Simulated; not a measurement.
# MgBH2 (doublet): one geometry, many settings at scale of all distances = 1.120

What do other methods and options give for MgBH2 (doublet) at this geometry, and how long do they take?

Program: an electronic-structure code, Gaussian basis. Level of theory: the settings change from run to run. These are calculated values, not measurements.

7 further runs of the same task are left out: 6 that didn't finish, 1 set aside as unsound or not needed. Runs told in other sessions of the task aren't counted.

### 1 The system

The geometry derives from a PBE0/def2-TZVP stationary point (not a proven minimum). All distances are scaled together.

4 atoms, charge 0, spin multiplicity 2.

Atoms are counted from 1 here; the program's logs count them from 0.

Bond lengths: B1–Mg2 2.460 Å, B1–H3 1.338 Å, Mg2–H4 1.908 Å. Angles: Mg2–B1–H3 180.0°, B1–Mg2–H4 180.0°.

Geometry (Å):

```xyz
4
BH2Mg
B     0.0000    0.0000    1.3724
Mg    0.0000    0.0000   -1.0877
H     0.0000    0.0000    2.7107
H     0.0000    0.0000   -2.9953
```

### 2 NEVPT4(SD)(3,2)/6-31G

The input, in.yaml:

```yaml
crystal:
  periodic: [false, false, false]
  atoms:
    - {symbol: B, position_ang: [0.000000, 0.000000, 1.372403]}
    - {symbol: Mg, position_ang: [0.000000, 0.000000, -1.087740]}
    - {symbol: H, position_ang: [0.000000, 0.000000, 2.710658]}
    - {symbol: H, position_ang: [0.000000, 0.000000, -2.995321]}
basis:
  gaussian: {orbitals: 6-31G}
magnetization: {spin_polarized: false, initial_magnetization: 1}
correlation: {method: fic_nevpt4_sd, electrons: all, active_space: {window: {electrons: 3, orbitals: 2}}}
```

Command:

```bash
dft run in.yaml --threads 1 --pin off --events-out ev --progress --plain --max-ram 2393MiB
```

The program printed:

```text
Functional definition: HF
  name "HF"
  cite "Fock, Z. Phys. 61, 126 (1930) doi:10.1007/BF01340294"
  parent pbe
  exchange = exact_x
  correlation = 0
322 factors; integrals over basis functions are off by at most 2.9e-4 eV
mean field evaluation 1: about -6129.3860 eV, gradient 9.3e0 eV
mean field evaluation 2: about -6129.4096 eV, gradient 9.4e0 eV
mean field evaluation 4: about -6130.3787 eV, gradient 1.0e0 eV
mean field evaluation 8: about -6130.3926 eV, gradient 7.3e-4 eV
mean field evaluation 16: about -6130.3926 eV, gradient 1.0e-3 eV
mean field evaluation 32: about -6130.3928 eV, gradient 3.2e-2 eV
mean field -6130.39263909 eV, -225.2877741572 hartree, gradient 1.5e-6 eV, S^2 0.750000; 6 other end points of the search recorded, 0 dependent functions left out
reference -6130.39263909 eV, -225.2877741572 hartree; 10, 9 occupied and 16, 17 virtual orbitals, 322 factors
state -6130.39263909 eV, -225.2877741572 hartree
state -6130.39263909 eV, -225.2877741572 hartree; corrected -6132.73218710 eV, -225.3737509607 hartree
WARN: 1 active orbitals are nearly empty or full. The corrections depend on them more than the energy does, and are more stable in an active space without them
Total energy: -6132.73218710 eV, -225.3737509607 hartree
```

Run time: 0.54 s. Hardware: 1 thread of AMD EPYC 9B14, shared host.

From the report: 1 determinant; active occupations 2.00, 1.00. The report marks this result as in doubt.

### 3 MRCISD+Q(5,5)/6-31G

Changes to in.yaml since step 2:

```diff
@@ -10,2 +10,2 @@
 magnetization: {spin_polarized: false, initial_magnetization: 1}
-correlation: {method: fic_nevpt4_sd, electrons: all, active_space: {window: {electrons: 3, orbitals: 2}}}
+correlation: {method: fic_mrcisd_q, electrons: outside_noble_gas, active_space: {window: {electrons: 5, orbitals: 5}}}
```

The command is unchanged.

The program printed, shortened:

```text
Functional definition: HF
  name "HF"
  cite "Fock, Z. Phys. 61, 126 (1930) doi:10.1007/BF01340294"
  parent pbe
[...]
322 factors; integrals over basis functions are off by at most 2.9e-4 eV
[...]
mean field -6130.39263909 eV, -225.2877741572 hartree, gradient 1.5e-6 eV, S^2 0.750000; 6 other end points of the search recorded, 0 dependent functions left out
reference -6130.39263909 eV, -225.2877741572 hartree; 10, 9 occupied and 16, 17 virtual orbitals, 322 factors
state -6131.39942776 eV, -225.3247729583 hartree
contracted CI cycle   1: correlation 0.00000000 eV, 0.0000000000 hartree, residual 6.50e0 eV
contracted CI cycle   2: correlation -1.20531632 eV, -0.0442945578 hartree, residual 1.72e0 eV
contracted CI cycle   3: correlation -1.29472553 eV, -0.0475802858 hartree, residual 6.30e-1 eV
contracted CI cycle   4: correlation -1.30818369 eV, -0.0480748641 hartree, residual 2.84e-1 eV
[...]
contracted CI cycle   4: correlation -1.54304918 eV, -0.0567060113 hartree, residual 2.77e-1 eV
contracted CI cycle   5: correlation -1.54517074 eV, -0.0567839774 hartree, residual 1.54e-1 eV
contracted CI cycle   6: correlation -1.54559593 eV, -0.0567996028 hartree, residual 5.84e-2 eV
contracted CI cycle   7: correlation -1.54567830 eV, -0.0568026298 hartree, residual 2.38e-2 eV
contracted CI cycle   8: correlation -1.54569290 eV, -0.0568031664 hartree, residual 9.33e-3 eV
contracted CI cycle   9: correlation -1.54569512 eV, -0.0568032479 hartree, residual 3.55e-3 eV
contracted CI cycle  10: correlation -1.54569541 eV, -0.0568032586 hartree, residual 1.50e-3 eV
contracted CI cycle  11: correlation -1.54569547 eV, -0.0568032609 hartree, residual 6.40e-4 eV
state -6131.14124684 eV, -225.3152849846 hartree; corrected -6132.77311509 eV, -225.3752550367 hartree
state -6131.39942776 eV, -225.3247729583 hartree; corrected -6132.78428339 eV, -225.3756654640 hartree
Total energy: -6132.78428339 eV, -225.3756654640 hartree
```

It took 1.1 s on 1 thread of AMD EPYC 9B14, shared host.

From the report: 52 determinants; active occupations 1.97, 1.95, 1.00, 0.05, 0.03.

### 4 BCCD on UHF/def2-mTZVP

The input, in.yaml:

```yaml
crystal:
  periodic: [false, false, false]
  atoms:
    - {symbol: B, position_ang: [0.000000, 0.000000, 1.372403]}
    - {symbol: Mg, position_ang: [0.000000, 0.000000, -1.087740]}
    - {symbol: H, position_ang: [0.000000, 0.000000, 2.710658]}
    - {symbol: H, position_ang: [0.000000, 0.000000, -2.995321]}
basis:
  gaussian: {orbitals: def2-mTZVP}
magnetization: {spin_polarized: true, initial_magnetization: 1}
correlation: {method: bccd, electrons: outside_noble_gas}
```

The command is unchanged.

The program printed, shortened:

```text
Functional definition: HF
  name "HF"
  cite "Fock, Z. Phys. 61, 126 (1930) doi:10.1007/BF01340294"
  parent pbe
[...]
393 factors; integrals over basis functions are off by at most 1.1e-3 eV
[...]
mean field -6131.12684158 eV, -225.3147556011 hartree, gradient 2.1e-6 eV, S^2 0.770131; 5 other end points of the search recorded, 0 dependent functions left out
determinant -6131.12684158 eV, -225.3147556011 hartree, with singles and doubles -6133.89211224 eV, -225.4163774234 hartree
determinant -6128.56461002 eV, -225.2205953279 hartree, with singles and doubles -6131.49823678 eV, -225.3284041231 hartree
determinant -6127.94509559 eV, -225.1978285926 hartree, with singles and doubles -6130.64242540 eV, -225.2969536346 hartree
determinant -6127.66026850 eV, -225.1873613902 hartree, with singles and doubles -6130.72700739 eV, -225.3000619657 hartree
6 core orbitals not correlated: weight in the atoms' cores, before any rotation towards them, 1.000 or more for the frozen orbitals, at most 0.000 for the correlated occupied ones
reference -6131.12684158 eV, -225.3147556011 hartree; 4, 3 occupied and 29, 30 virtual orbitals, 393 factors
second order -2.03402892 eV of doubles, -0.00000000 eV of singles
cycle   1  -2.74214996 eV  change   -5.9e-2 eV  update   1.5e-2
[...]
cycle  10  -2.74988936 eV  change    2.6e-6 eV  update   5.7e-6
Total energy: -6133.87673094 eV, -225.4158121712 hartree
```

It took 0.96 s on 1 thread of AMD EPYC 9B14, shared host.

From the report: ⟨S²⟩ of the determinant 0.770 (pure doublet: 0.75); correlation -2.7499 eV; largest double amplitude 0.06.

### 5 NEVPT2(3,8)/6-31G

Changes to in.yaml since step 4:

```diff
@@ -8,4 +8,7 @@
 basis:
-  gaussian: {orbitals: def2-mTZVP}
-magnetization: {spin_polarized: true, initial_magnetization: 1}
-correlation: {method: bccd, electrons: outside_noble_gas}
+  gaussian: {orbitals: 6-31G}
+magnetization: {spin_polarized: false, initial_magnetization: 1}
+correlation: {method: sc_nevpt2, electrons: valence, active_space: {window: {electrons: 3, orbitals: 8}}}
+accuracy: high
+scf: {lower_state_search: off}
+output: {forces: true}
```

Launched as before.

The program printed, shortened:

```text
Functional definition: HF
  name "HF"
  cite "Fock, Z. Phys. 61, 126 (1930) doi:10.1007/BF01340294"
  parent pbe
[...]
578 factors; integrals over basis functions are off by at most 3.8e-9 eV
[...]
mean field -6130.39270870 eV, -225.2877767153 hartree, gradient 2.3e-8 eV, S^2 0.750000; 0 other end points of the search recorded, 0 dependent functions left out
reference -6130.39270870 eV, -225.2877767153 hartree; 10, 9 occupied and 16, 17 virtual orbitals, 578 factors
state -6131.20680080 eV, -225.3176940482 hartree
state -6131.20680080 eV, -225.3176940482 hartree; corrected -6132.33750199 eV, -225.3592465503 hartree
[...]
Total energy: -6132.33750199 eV, -225.3592465503 hartree
Atom 0 at     0.000000     0.000000     1.372403 Å, force     0.000000     0.000000     1.126802 eV/Å
Atom 1 at     0.000000     0.000000    -1.087740 Å, force    -0.000000    -0.000000     0.082060 eV/Å
Atom 2 at     0.000000     0.000000     2.710658 Å, force    -0.000000    -0.000000    -2.467410 eV/Å
Atom 3 at     0.000000     0.000000    -2.995321 Å, force    -0.000000     0.000000     1.258549 eV/Å
Dipole moment:    -0.000000    -0.000000     0.075470 e Å
Checks for a lower state left out: stability, starts, cluster_reference, orbital_swaps, neighbouring_geometries, increment
```

Wall time 1.1 s (1 thread of AMD EPYC 9B14, shared host).

From the report: 112 determinants; active occupations 1.94, 0.99, 0.04, 0.02, 0.01, 0.00, 0.00, 0.00.

### 6 CASCI(1,2)/6-31G

Changes to in.yaml since step 5:

```diff
@@ -10,5 +10,3 @@
 magnetization: {spin_polarized: false, initial_magnetization: 1}
-correlation: {method: sc_nevpt2, electrons: valence, active_space: {window: {electrons: 3, orbitals: 8}}}
-accuracy: high
-scf: {lower_state_search: off}
+correlation: {active_space: {window: {electrons: 1, orbitals: 2}, fixed_orbitals: true}}
 output: {forces: true}
```

Launched as before.

The program printed, shortened:

```text
Functional definition: HF
  name "HF"
  cite "Fock, Z. Phys. 61, 126 (1930) doi:10.1007/BF01340294"
  parent pbe
[...]
322 factors; integrals over basis functions are off by at most 2.9e-4 eV
[...]
mean field -6130.39263909 eV, -225.2877741572 hartree, gradient 1.5e-6 eV, S^2 0.750000; 6 other end points of the search recorded, 0 dependent functions left out
reference -6130.39263909 eV, -225.2877741572 hartree; 10, 9 occupied and 16, 17 virtual orbitals, 322 factors
state -6130.39263909 eV, -225.2877741572 hartree
[...]
Total energy: -6130.39263909 eV, -225.2877741572 hartree
Atom 0 at     0.000000     0.000000     1.372403 Å, force    -0.000000     0.000000     1.064500 eV/Å
Atom 1 at     0.000000     0.000000    -1.087740 Å, force     0.000000    -0.000000     0.283836 eV/Å
Atom 2 at     0.000000     0.000000     2.710658 Å, force     0.000000    -0.000000    -2.710875 eV/Å
Atom 3 at     0.000000     0.000000    -2.995321 Å, force    -0.000000    -0.000000     1.362539 eV/Å
Dipole moment:     0.000000     0.000000     0.014392 e Å
```

Wall time 0.3 s (1 thread of AMD EPYC 9B14, shared host).

From the report: 1 determinant; active occupations 1.00, 0.00. With so small a space the active step adds no correlation: the energy is the mean field's.

### 7 MP2 on ROHF/def2-mTZVP

Changes to in.yaml since step 6:

```diff
@@ -8,5 +8,5 @@
 basis:
-  gaussian: {orbitals: 6-31G}
+  gaussian: {orbitals: def2-mTZVP}
 magnetization: {spin_polarized: false, initial_magnetization: 1}
-correlation: {active_space: {window: {electrons: 1, orbitals: 2}, fixed_orbitals: true}}
+correlation: {method: mp2, electrons: valence}
 output: {forces: true}
```

Launched as before.

The program printed, shortened:

```text
Functional definition: HF
  name "HF"
  cite "Fock, Z. Phys. 61, 126 (1930) doi:10.1007/BF01340294"
  parent pbe
[...]
393 factors; integrals over basis functions are off by at most 1.1e-3 eV
[...]
mean field -6131.04088706 eV, -225.3115968306 hartree, gradient 6.4e-6 eV, S^2 0.750000; 2 other end points of the search recorded, 0 dependent functions left out
[...]
2 core orbitals not correlated: weight in the atoms' cores, before any rotation towards them, 1.000 or more for the frozen orbitals, at most 0.000 for the correlated occupied ones
reference -6131.04088706 eV, -225.3115968306 hartree; 8, 7 occupied and 29, 30 virtual orbitals, 393 factors
second order -4.03670128 eV of doubles, -0.04311292 eV of singles
[...]
Total energy: -6135.12070126 eV, -225.4615272372 hartree
Atom 0 at     0.000000     0.000000     1.372403 Å, force    -0.000000    -0.000000     1.110287 eV/Å
Atom 1 at     0.000000     0.000000    -1.087740 Å, force     0.000000     0.000000     0.215155 eV/Å
Atom 2 at     0.000000     0.000000     2.710658 Å, force    -0.000000     0.000000    -2.657463 eV/Å
Atom 3 at     0.000000     0.000000    -2.995321 Å, force     0.000000    -0.000000     1.332021 eV/Å
Dipole moment:     0.000000    -0.000000    -0.111609 e Å
```

It took 0.39 s on 1 thread of AMD EPYC 9B14, shared host.

### 8 MRCISD+Q(relaxed)(3,6)/6-31G

Changes to in.yaml since step 7:

```diff
@@ -8,5 +8,4 @@
 basis:
-  gaussian: {orbitals: def2-mTZVP}
+  gaussian: {orbitals: 6-31G}
 magnetization: {spin_polarized: false, initial_magnetization: 1}
-correlation: {method: mp2, electrons: valence}
-output: {forces: true}
+correlation: {method: fic_mrcisd_q_relaxed, electrons: valence, active_space: {window: {electrons: 3, orbitals: 6}}}
```

Same command.

The program printed, shortened:

```text
Functional definition: HF
  name "HF"
  cite "Fock, Z. Phys. 61, 126 (1930) doi:10.1007/BF01340294"
  parent pbe
[...]
322 factors; integrals over basis functions are off by at most 2.9e-4 eV
[...]
mean field -6130.39263909 eV, -225.2877741572 hartree, gradient 1.5e-6 eV, S^2 0.750000; 6 other end points of the search recorded, 0 dependent functions left out
reference -6130.39263909 eV, -225.2877741572 hartree; 10, 9 occupied and 16, 17 virtual orbitals, 322 factors
state -6131.17922618 eV, -225.3166806995 hartree
contracted CI cycle   1: correlation 0.00000000 eV, 0.0000000000 hartree, residual 8.38e0 eV
contracted CI cycle   2: correlation -1.47325741 eV, -0.0541412113 hartree, residual 2.17e0 eV
contracted CI cycle   3: correlation -1.59056225 eV, -0.0584520845 hartree, residual 8.23e-1 eV
contracted CI cycle   4: correlation -1.60703452 eV, -0.0590574292 hartree, residual 3.57e-1 eV
contracted CI cycle   5: correlation -1.61066289 eV, -0.0591907695 hartree, residual 1.77e-1 eV
contracted CI cycle   6: correlation -1.61167079 eV, -0.0592278092 hartree, residual 8.10e-2 eV
contracted CI cycle   7: correlation -1.61185879 eV, -0.0592347179 hartree, residual 3.42e-2 eV
contracted CI cycle   8: correlation -1.61189261 eV, -0.0592359608 hartree, residual 1.36e-2 eV
contracted CI cycle   9: correlation -1.61189797 eV, -0.0592361579 hartree, residual 5.90e-3 eV
contracted CI cycle  10: correlation -1.61189901 eV, -0.0592361961 hartree, residual 2.42e-3 eV
contracted CI cycle  11: correlation -1.61189918 eV, -0.0592362022 hartree, residual 9.19e-4 eV
state -6131.17922618 eV, -225.3166806995 hartree; corrected -6132.88278325 eV, -225.3792852671 hartree
Total energy: -6132.88278325 eV, -225.3792852671 hartree
```

Run time: 1.5 s. Hardware: 1 thread of AMD EPYC 9B14, shared host.

From the report: 28 determinants; active occupations 1.94, 0.99, 0.04, 0.02, 0.01, 0.00.

### 9 NEVPT4(SD)(1,7)/6-31G

Changes to in.yaml since step 8:

```diff
@@ -8,4 +8,5 @@
 basis:
-  gaussian: {orbitals: 6-31G}
+  gaussian: {orbitals: 6-31G, point_charges: [{charge: -0.50, position_ang: [3.934, 0.391, 0.724]}]}
 magnetization: {spin_polarized: false, initial_magnetization: 1}
-correlation: {method: fic_mrcisd_q_relaxed, electrons: valence, active_space: {window: {electrons: 3, orbitals: 6}}}
+correlation: {method: fic_nevpt4_sd, electrons: outside_noble_gas, active_space: {window: {electrons: 1, orbitals: 7}}}
+accuracy: high
```

Same command.

The program printed, shortened:

```text
Functional definition: HF
  name "HF"
  cite "Fock, Z. Phys. 61, 126 (1930) doi:10.1007/BF01340294"
  parent pbe
[...]
578 factors; integrals over basis functions are off by at most 4.0e-9 eV
[...]
mean field -6130.55800068 eV, -225.2938510836 hartree, gradient 2.5e-8 eV, S^2 0.750000; 8 other end points of the search recorded, 0 dependent functions left out
reference -6130.55800068 eV, -225.2938510836 hartree; 10, 9 occupied and 16, 17 virtual orbitals, 578 factors
state -6130.55800068 eV, -225.2938510836 hartree
state -6130.55800068 eV, -225.2938510836 hartree; corrected -6132.76751799 eV, -225.3750493471 hartree
WARN: 6 active orbitals are nearly empty or full. The corrections depend on them more than the energy does, and are more stable in an active space without them
Total energy: -6132.76751799 eV, -225.3750493471 hartree
```

Wall time 0.84 s (1 thread of AMD EPYC 9B14, shared host).

From the report: 7 determinants; active occupations 1.00, 0.00, 0.00, 0.00, 0.00, 0.00, 0.00. The report marks this result as in doubt.

### 10 CCSD on UHF/6-31G

The input, in.yaml:

```yaml
crystal:
  periodic: [false, false, false]
  atoms:
    - {symbol: B, position_ang: [0.000000, 0.000000, 1.372403]}
    - {symbol: Mg, position_ang: [0.000000, 0.000000, -1.087740]}
    - {symbol: H, position_ang: [0.000000, 0.000000, 2.710658]}
    - {symbol: H, position_ang: [0.000000, 0.000000, -2.995321]}
basis:
  gaussian: {orbitals: 6-31G, point_charges: [{charge: -1.00, position_ang: [2.632, 0.469, 0.148]}]}
magnetization: {spin_polarized: true, initial_magnetization: 1}
correlation: {method: ccsd, electrons: valence}
scf: {lower_state_search: full}
```

The command is unchanged.

The program printed, shortened:

```text
Functional definition: HF
  name "HF"
  cite "Fock, Z. Phys. 61, 126 (1930) doi:10.1007/BF01340294"
  parent pbe
[...]
322 factors; integrals over basis functions are off by at most 2.9e-4 eV
[...]
mean field -6131.64515995 eV, -225.3338034499 hartree, gradient 2.5e-6 eV, S^2 0.781986; 13 other end points of the search recorded, 0 dependent functions left out
determinant -6131.64515995 eV, -225.3338034499 hartree, with singles and doubles -6133.95765365 eV, -225.4187860257 hartree
determinant -6131.18068822 eV, -225.3167344284 hartree, with singles and doubles -6133.49843951 eV, -225.4019102173 hartree
determinant -6129.69297937 eV, -225.2620621368 hartree, with singles and doubles -6131.97058553 eV, -225.3457626193 hartree
determinant -6128.48626774 eV, -225.2177163021 hartree, with singles and doubles -6131.14705327 eV, -225.3154983671 hartree
determinant -6131.64515995 eV, -225.3338034499 hartree, with singles and doubles -6133.95809698 eV, -225.4188023178 hartree
determinant -6131.18068822 eV, -225.3167344284 hartree, with singles and doubles -6133.49876418 eV, -225.4019221488 hartree
2 core orbitals not correlated: weight in the atoms' cores, before any rotation towards them, 1.000 or more for the frozen orbitals, at most 0.000 for the correlated occupied ones
reference -6131.64515995 eV, -225.3338034499 hartree; 8, 7 occupied and 16, 17 virtual orbitals, 322 factors
second order -1.62194247 eV of doubles, -0.00000000 eV of singles
cycle   1  -2.31293818 eV  change   -1.2e-6 eV  update   2.6e-6
Total energy: -6133.95809813 eV, -225.4188023603 hartree
```

Run time: 1.3 s. Hardware: 1 thread of AMD EPYC 9B14, shared host.

From the report: ⟨S²⟩ of the determinant 0.782 (pure doublet: 0.75); correlation -2.3129 eV; T1 0.020; largest double amplitude 0.04.

### 11 The runs in one table

Where basis and cores are those of an earlier FCI/6-31G run (-6132.7892 eV), and the records show the same count of frozen orbitals and kind of state, the miss against it is given; a blank cell means that this couldn't be shown. † marks a result that the program doubts.

```
                                          level         correlated  functions  energy (eV)  from FCI (meV)    time
                        NEVPT4(SD)(3,2)/6-31G †                all         26   -6132.7322                  0.54 s
                            MRCISD+Q(5,5)/6-31G  outside noble gas         26   -6132.7843             4.9   1.1 s
                         BCCD on UHF/def2-mTZVP  outside noble gas         39   -6133.8767                  0.96 s
                              NEVPT2(3,8)/6-31G            valence         26   -6132.3375                   1.1 s
                               CASCI(1,2)/6-31G                            26   -6130.3926          2396.6   0.3 s
                         MP2 on ROHF/def2-mTZVP            valence         39   -6135.1207                  0.39 s
                   MRCISD+Q(relaxed)(3,6)/6-31G            valence         26   -6132.8828                   1.5 s
NEVPT4(SD)(1,7)/6-31G (beside a point charge) †  outside noble gas         26   -6132.7675                  0.84 s
      CCSD on UHF/6-31G (beside a point charge)            valence         26   -6133.9581                   1.3 s
```

### 12 Summary of results

| quantity | value |
| --- | --- |
| runs | 9 |
| quickest | CASCI(1,2)/6-31G, 0.3 s |
| slowest | MRCISD+Q(relaxed)(3,6)/6-31G, 1.5 s |

Total energies in different bases, with other cores or another treatment of relativity can't be set against each other. MRCISD+Q(relaxed)(3,6)/6-31G took 5 times as long as CASCI(1,2)/6-31G; the jobs differ in more than the method. Hartree-Fock, CASSCF and CASCI lack dynamic correlation by design.
